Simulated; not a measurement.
# InH2Br: a few steps of dynamics

Aim: follow InH2Br for 15 steps with a Langevin thermostat (500 K) and see how far bonds stretch and how energy moves between motion and potential.

Method: r2SCAN/def2-SVP with rVV10 dispersion; program: unnamed code, Gaussian basis.

### Step 1. The geometry

The geometry comes from an earlier relaxation with r2SCAN-D4 in a triple-zeta def2 set; it is a stationary point. In takes the def2 core potential; no spin-orbit term is included.

4 atoms, charge 0, spin multiplicity 1.

Atoms are counted from 1 here; the program's logs count them from 0.

Bond lengths: In1–H2 1.702 Å, In1–H3 1.702 Å, In1–Br4 2.488 Å. Angles: H2–In1–H3 135.0°, H2–In1–Br4 112.5°, H3–In1–Br4 112.5°.

### Step 2. The run

File in.yaml:

```yaml
crystal:
  periodic: [false, false, false]
  atoms:
    - {symbol: In, position_ang: [0.152231, 0.254470, -0.001524]}
    - {symbol: H, position_ang: [1.836177, 0.005744, 0.011966]}
    - {symbol: H, position_ang: [-0.863690, 1.620200, -0.021236]}
    - {symbol: Br, position_ang: [-1.124718, -1.880405, 0.010794]}
basis:
  gaussian: {orbitals: def2-SVP}
hamiltonian: {xc: {name: r2SCAN}, dispersion: rvv10}
md: {timestep: 1 fs, n_steps: 15, ensemble: nvt_langevin, temperature: 500, initial_velocities: maxwell_boltzmann, friction: 0.01, seed: 363}
scf: {omitted_lower_state_checks: [starts]}
```

The run is started by

```bash
> dft run in.yaml --threads 4 --pin off --events-out ev --progress --plain --max-ram 3916MiB
```

Standard output, cut to the lines that bear on the results:

```text
Functional definition: r2SCAN+rVV10
  name "r2SCAN+rVV10"
  cite "Furness, Kaplan, Ning, Perdew & Sun, J. Phys. Chem. Lett. 11, 8208 (2020) doi:10.1021/acs.jpclett.0c02405"
  cite "Furness, Kaplan, Ning, Perdew & Sun, J. Phys. Chem. Lett. 11, 9248 (2020) doi:10.1021/acs.jpclett.0c03077"
  cite "Vydrov & Van Voorhis, J. Chem. Phys. 133, 244103 (2010) doi:10.1063/1.3521275"
  cite "Sabatini, Gorni & de Gironcoli, Phys. Rev. B 87, 041108(R) (2013) doi:10.1103/PhysRevB.87.041108"
  cite "Ning et al., Phys. Rev. B 106, 075422 (2022) doi:10.1103/PhysRevB.106.075422"
  parent "r2scan"
[...]
777 factors; their error is unknown
[...]
mean field -75244.20023183 eV, -2765.1733561691 hartree, gradient 4.7e-5 eV, S^2 0.000000; 0 other end points of the search recorded, 0 dependent functions left out
[...]
reference -75244.20024463 eV, -2765.1733566394 hartree; 29, 29 occupied and 39, 39 virtual orbitals, 777 factors
md step     0: t =     0.00 fs  T =   375.0 K  F+E_penalty+E_count = -75244.20023183 eV  E_kin = 0.193890 eV  (21 SCF iters)
[...]
md step     4: t =     4.00 fs  T =   351.3 K  F+E_penalty+E_count = -75244.18877694 eV  E_kin = 0.181657 eV  (27 SCF iters)
[...]
md step     8: t =     8.00 fs  T =   360.9 K  F+E_penalty+E_count = -75244.18939199 eV  E_kin = 0.186611 eV  (27 SCF iters)
[...]
md step    12: t =    12.00 fs  T =   238.9 K  F+E_penalty+E_count = -75244.18017909 eV  E_kin = 0.123534 eV  (26 SCF iters)
[...]
md step    14: t =    14.00 fs  T =   261.2 K  F+E_penalty+E_count = -75244.17113669 eV  E_kin = 0.135045 eV  (27 SCF iters)
[...]
md step    15: t =    15.00 fs  T =   286.8 K  F+E_penalty+E_count = -75244.17519209 eV  E_kin = 0.148298 eV  (10 SCF iters)
Total energy: -75244.17520496 eV, -2765.1724364486 hartree
Atom 0 at     0.189920     0.239770     0.006367 Å, force     0.009545    -0.207592     0.182467 eV/Å
Atom 1 at     1.844169    -0.008770    -0.186159 Å, force     0.383396    -0.133359    -0.153574 eV/Å
Atom 2 at    -0.677297     1.625938     0.379691 Å, force    -0.350620     0.388971     0.020794 eV/Å
Atom 3 at    -1.168588    -1.854088     0.003390 Å, force    -0.042321    -0.048021    -0.049687 eV/Å
Dipole moment:     0.285560     0.457228    -0.034768 e Å
Checks for a lower state left out: starts
```

Run time: 20 s. Hardware: 4 threads of Arm Neoverse V2, shared host.

### Step 3. Frames and traces

Step by step, with energies from the first frame:

| time (fs) | T (K) | potential (meV) | In1–H3 (Å) |
| --- | --- | --- | --- |
| 0.0 | 375 | 0.0 | 1.702 |
| 1.0 | 404 | -1.2 | 1.719 |
| 2.0 | 387 | 1.1 | 1.734 |
| 3.0 | 346 | 5.8 | 1.746 |
| 4.0 | 351 | 11.5 | 1.756 |
| 5.0 | 376 | 15.7 | 1.760 |
| 6.0 | 389 | 17.3 | 1.759 |
| 7.0 | 351 | 15.2 | 1.754 |
| 8.0 | 361 | 10.8 | 1.743 |
| 9.0 | 380 | 7.1 | 1.729 |
| 10.0 | 336 | 6.9 | 1.712 |
| 11.0 | 268 | 12.3 | 1.695 |
| 12.0 | 239 | 20.1 | 1.682 |
| 13.0 | 259 | 26.6 | 1.674 |
| 14.0 | 261 | 29.1 | 1.671 |
| 15.0 | 287 | 25.0 | 1.677 |

Positions (Å) and forces (eV/Å) at 15.0 fs:

```xyz
4

In    0.190    0.240    0.006    0.010   -0.208    0.182
H     1.844   -0.009   -0.186    0.383   -0.133   -0.154
H    -0.677    1.626    0.380   -0.351    0.389    0.021
Br   -1.169   -1.854    0.003   -0.042   -0.048   -0.050
```

### Step 4. What came out

| quantity | value |
| --- | --- |
| length | 15 steps of 1.0 fs |
| temperature, first and last frame | 375, 287 K |
| temperature, second half | mean 299 K, from 239 to 380 K |
| swing of the potential | 30 meV |
| range of In1–H3 | 1.671 to 1.760 Å |

From 375 K at the start the temperature swings between 239 and 404 K: with 4 atoms it has no steady value yet; energy flows between kinetic and potential parts, and any thermostat adds or takes heat. The first value differs from the one set because the log counts other degrees of freedom than the draw of velocities did. In1–H3 swings most, by 0.09 Å; no bond breaks. A run of 15 fs gives no averages.
